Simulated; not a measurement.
With the unnamed program at the LDA level (PAW), Ba in the bcc (W type) structure (Im-3m) relaxes to a = 4.751 Å.

Electronic character: metallic (no gap).

An equation-of-state fit gives a bulk modulus of 103 kbar. The relaxed-ion elastic constants in GPa are C11 = 13.9, C12 = 8.4, C44 = 12.0. The elastic constants imply a Debye temperature near 110 K.

Measured, for comparison: a (Å) 4.995 [static lattice; 0 K; as given in Gábor I. Csonka, John P. Perdew, Adrienn Ruzsinszky et al., Physical Review B (2009), arXiv:0903.4037] against 4.751; B₀ (GPa) 9.3 [static lattice; 0 K; as given in H. Levämäki, M. P. J. Punkkinen, K. Kokko et al., Physical Review B (2014), arXiv:1402.3671] against 10.3. The calculation is for a static lattice.

The cell was relaxed with LDA under the symmetry of its start. The volume lies 14 % below the measured one (static lattice; 0 K; as given in Gábor I. Csonka, John P. Perdew, Adrienn Ruzsinszky et al., Physical Review B (2009), arXiv:0903.4037). As this level gives no gap, shear constants depend on the k-mesh and smearing (Fermi–Dirac, 0.1 eV here). Scalar-relativistic: spin–orbit coupling is off unless named, which matters more the heavier the elements.

Potentials: the later of the program's two PAW sets.
